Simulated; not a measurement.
# Computed properties of WS2

WS2:
```yaml
crystal:
  lattice:
    - [3.12713, 0.00000, 0.00000]
    - [-1.56356, 2.70817, 0.00000]
    - [0.00000, 0.00000, 12.15764]
  atoms:
    - { symbol: W, position: [0.33333, 0.66667, 0.25000] }
    - { symbol: W, position: [0.66667, 0.33333, 0.75000] }
    - { symbol: S, position: [0.33333, 0.66667, 0.62152] }
    - { symbol: S, position: [0.66667, 0.33333, 0.37848] }
    - { symbol: S, position: [0.66667, 0.33333, 0.12152] }
    - { symbol: S, position: [0.33333, 0.66667, 0.87848] }
```

Space group P6_3/mmc (No. 194); conventional cell a = b = 3.127 Å, c = 12.158 Å, α = β = 90.00°, γ = 120.00°.

Method: plane-wave PAW LDA. Structure relaxed to zero pressure with the same functional. Other levels are named where they apply.

### Cell and energy

- Volume per atom = 17.16 Å³
- Density = 8.00 g/cm³
- Formation energy from the elements (no fitted shifts) = -954 meV/atom

### Electronic structure

Band gap: 0.83 eV (indirect)
Valence-band maximum: at Γ
Conduction-band minimum: on the K–Γ line, 47 % of the way from K (6 equivalent valleys)
Smallest direct gap on the standard path: 1.88 eV
Electron effective mass: 0.42, 0.48, 0.52 mₑ (principal values)
Hole effective mass: 0.58, 0.58, 0.81 mₑ (principal values)

### Mechanics

Elastic constants (relaxed ions, GPa): C11 = 262, C12 = 56.2, C13 = 10.5, C33 = 51.3, C44 = 20.3
Mechanical stability: stable (all eigenvalues of C positive)
Hill bulk and shear moduli: 61.8 and 47.9 GPa
Young's modulus: 114 GPa
Poisson's ratio: 0.19
Debye temperature from the elastic constants: 312 K

### Dielectric response

- Electronic dielectric constant ε∞ (DFPT): 14.1 (xx = yy), 6.78 (zz)
- Static dielectric constant ε0 (ions relaxed, cell fixed): 14.2 (xx = yy), 6.82 (zz)
- Born charges (a third of the trace): W -0.67, S +0.34 e

### Phonons

- Highest zone-centre frequency (without LO–TO term) = 441 cm⁻¹
- Zone-centre stability = no imaginary mode at Γ
- Dynamical stability on the path = stable (no imaginary branch)
- Zero-point energy = 53.0 meV/atom
- Vibrational entropy at 300 K = 22.4 J/(K·mol of atoms)

Measured values beside these (the calculation is for a static lattice, so differences also hold thermal and zero-point effects unless the basis says static lattice):

```tsv
quantity	measured	LDA	basis and source
gap (eV)	1.35	0.83 (no spin–orbit coupling)	bulk 2H; room temperature; as given in Carlos M. O. Bastos, Rafael Besse, Juarez L. F. Da Silva et al., Physical Review Materials (2019), arXiv:1903.08112
a (Å)	3.153	3.127	room temperature; 300 K; as given in arXiv:1605.07067
c (Å)	12.323	12.158	room temperature; 300 K; as given in arXiv:1605.07067
C33 (GPa)	60.0	51.3	temperature not stated; as given in T Björkman, A Gulans, A V Krasheninnikov et al., Journal of Physics Condensed Matter (2012), arXiv:1206.3542
ΔH_f (eV/atom)	-0.90	-0.95	room temperature; 298 K; as given in Amanda Wang, Ryan Kingsbury, Matthew McDermott et al., Scientific Reports (2021), doi:10.1038/s41598-021-94550-5
```

Symmetry was held in the LDA relaxation. No spin polarisation was allowed. A crystal of weakly bound layers computed without a dispersion correction: the cell and the soft elastic constants depend strongly on that. The references are the lowest solids computed at this level, not always the standard phases. Scalar-relativistic: spin–orbit coupling is off unless named, which matters more the heavier the elements.

Potentials: the earlier of the program's two PAW sets. The files were generated under PBE; for other functionals the program regenerates the frozen cores, and for LDA and PBEsol the local potential too.
